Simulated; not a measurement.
# AlSiH (singlet): the correlation ladder at distance Si1–Al2 = 5.116 Å, 6-31G, part 2 of 2

Gaussian basis; 6-31G, core rule «outside noble gas», up to 10 orbitals frozen. The steps go on from the part before.

### Step 11. CASSCF and MRCISD+Q, 2 electrons in 2 orbitals

in.yaml

```yaml
crystal:
  periodic: [false, false, false]
  atoms:
    - {symbol: Si, position_ang: [0.000000, 0.000000, 3.942269]}
    - {symbol: Al, position_ang: [0.000000, 0.000000, -1.173731]}
    - {symbol: H, position_ang: [0.000000, 0.000000, -2.768537]}
basis:
  gaussian: {orbitals: 6-31G}
correlation: {method: fic_mrcisd_q, electrons: outside_noble_gas, active_space: {window: {electrons: 2, orbitals: 2}}}
```

Launch:

```bash
> dft run in.yaml --threads 1 --pin off --events-out ev --progress --plain --max-ram 2393MiB
```

What it wrote, cut to the lines that bear on the results:

```text
Functional definition: HF
  name "HF"
  cite "Fock, Z. Phys. 61, 126 (1930) doi:10.1007/BF01340294"
  parent pbe
[...]
310 factors; integrals over basis functions are off by at most 1.5e-4 eV
[...]
mean field -14454.58173549 eV, -531.1960811119 hartree, gradient 1.1e-6 eV, S^2 0.000000; 8 other end points of the search recorded, 0 dependent functions left out; unrestricted orbitals would lower it
reference -14454.58173549 eV, -531.1960811119 hartree; 14, 14 occupied and 14, 14 virtual orbitals, 310 factors
state -14455.11223929 eV, -531.2155767670 hartree
contracted CI cycle   1: correlation 0.00000000 eV, 0.0000000000 hartree, residual 7.10e0 eV
contracted CI cycle   2: correlation -1.75395085 eV, -0.0644565048 hartree, residual 1.26e0 eV
contracted CI cycle   3: correlation -1.81639311 eV, -0.0667512156 hartree, residual 3.11e-1 eV
[...]
contracted CI cycle   3: correlation -1.81639311 eV, -0.0667512156 hartree, residual 3.11e-1 eV
contracted CI cycle   4: correlation -1.81926387 eV, -0.0668567140 hartree, residual 8.14e-2 eV
contracted CI cycle   5: correlation -1.81948684 eV, -0.0668649079 hartree, residual 2.91e-2 eV
contracted CI cycle   6: correlation -1.81952129 eV, -0.0668661740 hartree, residual 1.45e-2 eV
contracted CI cycle   7: correlation -1.81953189 eV, -0.0668665636 hartree, residual 9.25e-3 eV
contracted CI cycle   8: correlation -1.81953880 eV, -0.0668668176 hartree, residual 9.08e-3 eV
contracted CI cycle   9: correlation -1.81954275 eV, -0.0668669627 hartree, residual 4.46e-3 eV
contracted CI cycle  10: correlation -1.81954385 eV, -0.0668670030 hartree, residual 2.53e-3 eV
contracted CI cycle  11: correlation -1.81954417 eV, -0.0668670150 hartree, residual 1.24e-3 eV
state -14455.11223929 eV, -531.2155767670 hartree; corrected -14457.09042448 eV, -531.2882737316 hartree
Total energy: -14457.09042448 eV, -531.2882737316 hartree
```

Wall time 0.63 s (1 thread of Arm Neoverse V1, shared host).

From the report: 2 determinants; active occupations 1.00, 1.00.

### Step 12. CASSCF and NEVPT2, 2 electrons in 2 orbitals

in.yaml: that of step 11 with these lines changed.

```diff
@@ -8,2 +8,2 @@
   gaussian: {orbitals: 6-31G}
-correlation: {method: fic_mrcisd_q, electrons: outside_noble_gas, active_space: {window: {electrons: 2, orbitals: 2}}}
+correlation: {method: sc_nevpt2, electrons: outside_noble_gas, active_space: {window: {electrons: 2, orbitals: 2}}}
```

Launched as before.

What it wrote, cut to the lines that bear on the results:

```text
Functional definition: HF
  name "HF"
  cite "Fock, Z. Phys. 61, 126 (1930) doi:10.1007/BF01340294"
  parent pbe
[...]
310 factors; integrals over basis functions are off by at most 1.5e-4 eV
[...]
mean field -14454.58173549 eV, -531.1960811119 hartree, gradient 1.1e-6 eV, S^2 0.000000; 8 other end points of the search recorded, 0 dependent functions left out; unrestricted orbitals would lower it
reference -14454.58173549 eV, -531.1960811119 hartree; 14, 14 occupied and 14, 14 virtual orbitals, 310 factors
state -14455.11223929 eV, -531.2155767670 hartree
state -14455.11223929 eV, -531.2155767670 hartree; corrected -14456.31885640 eV, -531.2599191279 hartree
Total energy: -14456.31885640 eV, -531.2599191279 hartree
```

Wall time 0.51 s (1 thread of Arm Neoverse V1, shared host).

From the report: 2 determinants; active occupations 1.00, 1.00.

### Step 13. CASSCF and MRCISD+Q, 8 electrons in 9 orbitals

in.yaml: that of step 12 with these lines changed.

```diff
@@ -8,2 +8,2 @@
   gaussian: {orbitals: 6-31G}
-correlation: {method: sc_nevpt2, electrons: outside_noble_gas, active_space: {window: {electrons: 2, orbitals: 2}}}
+correlation: {method: fic_mrcisd_q, electrons: outside_noble_gas, active_space: {window: {electrons: 8, orbitals: 9}, shells: [{species: Al, l: s, shell: 3}, {species: Al, l: p, shell: 3}, {species: H, l: s, shell: 1}, {species: Si, l: s, shell: 3}, {species: Si, l: p, shell: 3}]}}
```

Same command.

What it wrote, cut to the lines that bear on the results:

```text
Functional definition: HF
  name "HF"
  cite "Fock, Z. Phys. 61, 126 (1930) doi:10.1007/BF01340294"
  parent pbe
[...]
535 factors; integrals over basis functions are off by at most 7.9e-8 eV
[...]
mean field -14454.58178183 eV, -531.1960828147 hartree, gradient 1.6e-6 eV, S^2 0.000000; 8 other end points of the search recorded, 0 dependent functions left out; unrestricted orbitals would lower it
reference -14454.58178183 eV, -531.1960828147 hartree; 14, 14 occupied and 14, 14 virtual orbitals, 535 factors
state -14456.47275704 eV, -531.2655748721 hartree
contracted CI cycle   1: correlation 0.00000000 eV, 0.0000000000 hartree, residual 4.12e0 eV
contracted CI cycle   2: correlation -0.53059365 eV, -0.0194989570 hartree, residual 1.20e0 eV
contracted CI cycle   3: correlation -0.56046913 eV, -0.0205968607 hartree, residual 3.47e-1 eV
[...]
contracted CI cycle   8: correlation -0.56333572 eV, -0.0207022060 hartree, residual 5.57e-4 eV
contracted CI cycle   1: correlation 0.00000000 eV, 0.0000000000 hartree, residual 4.12e0 eV
contracted CI cycle   2: correlation -0.53059365 eV, -0.0194989570 hartree, residual 1.20e0 eV
contracted CI cycle   3: correlation -0.56046913 eV, -0.0205968607 hartree, residual 3.47e-1 eV
contracted CI cycle   4: correlation -0.56309966 eV, -0.0206935309 hartree, residual 9.50e-2 eV
contracted CI cycle   5: correlation -0.56331683 eV, -0.0207015116 hartree, residual 2.54e-2 eV
contracted CI cycle   6: correlation -0.56333447 eV, -0.0207021598 hartree, residual 7.50e-3 eV
contracted CI cycle   7: correlation -0.56333564 eV, -0.0207022028 hartree, residual 1.77e-3 eV
contracted CI cycle   8: correlation -0.56333572 eV, -0.0207022060 hartree, residual 5.57e-4 eV
state -14456.47275704 eV, -531.2655748721 hartree; corrected -14457.04775927 eV, -531.2867058143 hartree
Total energy: -14457.04775927 eV, -531.2867058143 hartree
Checks for a lower state left out: starts, orbital_swaps
```

It took 9 s on 1 thread of Arm Neoverse V1, shared host; peak memory 0.32 GiB.

From the report: 4,076 determinants; active occupations 1.98, 1.96, 1.91, 1.00, 1.00, 0.05, 0.05, 0.04, 0.02.

### Step 14. CASSCF and NEVPT2, 8 electrons in 9 orbitals

in.yaml

```yaml
crystal:
  periodic: [false, false, false]
  atoms:
    - {symbol: Si, position_ang: [0.000000, 0.000000, 3.942269]}
    - {symbol: Al, position_ang: [0.000000, 0.000000, -1.173731]}
    - {symbol: H, position_ang: [0.000000, 0.000000, -2.768537]}
basis:
  gaussian: {orbitals: 6-31G}
correlation: {method: sc_nevpt2, electrons: outside_noble_gas, active_space: {window: {electrons: 8, orbitals: 9}, shells: [{species: Al, l: s, shell: 3}, {species: Al, l: p, shell: 3}, {species: H, l: s, shell: 1}, {species: Si, l: s, shell: 3}, {species: Si, l: p, shell: 3}]}}
```

Same command.

What it wrote, cut to the lines that bear on the results:

```text
Functional definition: HF
  name "HF"
  cite "Fock, Z. Phys. 61, 126 (1930) doi:10.1007/BF01340294"
  parent pbe
[...]
535 factors; integrals over basis functions are off by at most 7.9e-8 eV
[...]
mean field -14454.58178183 eV, -531.1960828147 hartree, gradient 1.6e-6 eV, S^2 0.000000; 8 other end points of the search recorded, 0 dependent functions left out; unrestricted orbitals would lower it
reference -14454.58178183 eV, -531.1960828147 hartree; 14, 14 occupied and 14, 14 virtual orbitals, 535 factors
state -14456.47275704 eV, -531.2655748721 hartree
state -14456.47275704 eV, -531.2655748721 hartree; corrected -14456.81485361 eV, -531.2781466892 hartree
Total energy: -14456.81485361 eV, -531.2781466892 hartree
Checks for a lower state left out: starts, orbital_swaps
```

Run time: 7 s. Hardware: 1 thread of Arm Neoverse V1, shared host.

From the report: 4,076 determinants; active occupations 1.98, 1.96, 1.91, 1.00, 1.00, 0.05, 0.05, 0.04, 0.02.

### Step 15. Full CI

in.yaml

```yaml
crystal:
  periodic: [false, false, false]
  atoms:
    - {symbol: Si, position_ang: [0.000000, 0.000000, 3.942269]}
    - {symbol: Al, position_ang: [0.000000, 0.000000, -1.173731]}
    - {symbol: H, position_ang: [0.000000, 0.000000, -2.768537]}
basis:
  gaussian: {orbitals: 6-31G}
correlation: {method: fci, electrons: outside_noble_gas}
```

Same command.

What it wrote, cut to the lines that bear on the results:

```text
Functional definition: HF
  name "HF"
  cite "Fock, Z. Phys. 61, 126 (1930) doi:10.1007/BF01340294"
  parent pbe
[...]
535 factors; integrals over basis functions are off by at most 7.9e-8 eV
[...]
mean field -14454.58178183 eV, -531.1960828147 hartree, gradient 1.6e-6 eV, S^2 0.000000; 8 other end points of the search recorded, 0 dependent functions left out; unrestricted orbitals would lower it
determinant -14454.58178183 eV, -531.1960828147 hartree, with singles and doubles -14456.91541210 eV, -531.2818421454 hartree
determinant -14454.42378115 eV, -531.1902763968 hartree, with singles and doubles -14456.80732086 eV, -531.2778698655 hartree
determinant -14454.58178183 eV, -531.1960828147 hartree, with singles and doubles -14456.93650573 eV, -531.2826173222 hartree
determinant -14454.42378115 eV, -531.1902763968 hartree, with singles and doubles -14456.82998163 eV, -531.2787026337 hartree
unrestricted determinant -14455.64888770 eV, -531.2352982322 hartree, S^2 1.0097
10 core orbitals not correlated: weight in the atoms' cores, before any rotation towards them, 1.000 or more for the frozen orbitals, at most 0.000 for the correlated occupied ones
reference -14454.58178183 eV, -531.1960828147 hartree; 4, 4 occupied and 14, 14 virtual orbitals, 535 factors
state -14457.05396534 eV, -531.2869338831 hartree
Total energy: -14457.05396534 eV, -531.2869338831 hartree
```

Run time: 35 s. Hardware: 1 thread of Arm Neoverse V1, shared host; peak memory 0.37 GiB.

From the report: 2,341,648 determinants, symmetry A1.

### Step 16. How many determinants matter

Natural occupations of the FCI state about the gap (report; correlated orbitals 1 to 10): 1.969, 1.950, 1.897, 1.023, 0.967, 0.045, 0.045, 0.038, 0.030, 0.009. The count of effectively unpaired electrons, Σ n²(2 − n)², is 2.07; a single determinant of this spin has 0.

### Step 17. The ladder

The yardstick is full CI for this spin, exact in this basis with these frozen cores. Rows without a time come out of other runs: HF, MP2 and CCSD of CCSD(T), CCSDT of CCSDT(Q), CASSCF and MRCISD of the multireference runs. The times of RCCSD(T) include forces.

```
          method  energy from the lowest RHF (kcal/mol)  from FCI (kcal/mol)    time
             RHF                                   0.00               +57.01        
            RMP2                                 -32.79               +24.22        
            CISD                                 -48.70                +8.31  0.48 s
           RCCSD                                 -54.30                +2.71        
        RCCSD(T)                                 -55.21                +1.80     1 s
         BCCD(T)                                 -55.21                +1.80  0.84 s
          RCCSDT                                 -56.94                +0.07        
          CISDTQ                                 -55.88                +1.13   2.7 s
       RCCSDT(Q)                                 -57.01                 0.00   2.3 s
         RCCSDTQ                                 -57.01                 0.00    34 s
     CASSCF pair                                 -12.23               +44.78        
     NEVPT2 pair                                 -40.06               +16.95  0.51 s
     MRCISD pair                                 -54.19                +2.82        
   MRCISD+Q pair                                 -57.85                -0.84  0.63 s
  CASSCF valence                                 -43.61               +13.40        
  NEVPT2 valence                                 -51.50                +5.51     7 s
  MRCISD valence                                 -56.60                +0.41        
MRCISD+Q valence                                 -56.87                +0.14     9 s
             FCI                                 -57.01                    0    35 s
```

Among the levels timed on like hardware and quicker than the yardstick, those that no quicker one beats, quickest first: CISD (0.48 s, +8.31 kcal/mol); MRCISD+Q pair (0.63 s, -0.84 kcal/mol); RCCSDT(Q) (2.3 s, 0.00 kcal/mol); RCCSDTQ (34 s, 0.00 kcal/mol).

Left out of the table: UHF, UMP2, UCCSD, UCCSD(T), UCCSDT, UCCSDT(Q) (another determinant or state than the rows shown).

The program flags RCCSDT(Q), RCCSDTQ as in doubt (see the logs), so those rows may rest on another solution; read them beside their warnings.

### Step 18. Summary of results

What follows sums up all 2 parts.

| quantity | value |
| --- | --- |
| FCI below the RHF energy | -2.4722 eV |
| RMP2 from FCI | +24.22 kcal/mol |
| RCCSD from FCI | +2.71 kcal/mol |
| RCCSD(T) from FCI | +1.80 kcal/mol |
| RCCSDT(Q) from FCI | 0.00 kcal/mol |
| NEVPT2 pair from FCI | +16.95 kcal/mol |
| MRCISD+Q pair from FCI | -0.84 kcal/mol |
| NEVPT2 valence from FCI | +5.51 kcal/mol |
| levels within 1 kcal/mol (43 meV) | RCCSDT, RCCSDT(Q), RCCSDTQ, MRCISD+Q pair, MRCISD valence, MRCISD+Q valence |
| T1 diagnostic | 0.010 |
| effectively unpaired electrons | 2.07 |

In words: RCCSD(T) lands +1.80 kcal/mol from the yardstick (3.2 % of the correlation energy). MRCISD+Q pair falls below full CI: the +Q correction isn't variational, and the cores differ from full CI's. With 2.1 effectively unpaired electrons against 0 the state is strongly multireference. Coupled cluster on one determinant still stays close here. Of the multireference levels listed MRCISD+Q valence comes nearest in total energy (+0.14 kcal/mol), which doesn't show that its space is the better one. These misses are within one basis, not against nature.

For cost: RCCSDTQ gets within 0.00 kcal/mol in 34 s, where FCI took 35 s; the quickest level in the cost chart, CISD, takes 0.48 s and misses by 8.31 kcal/mol.
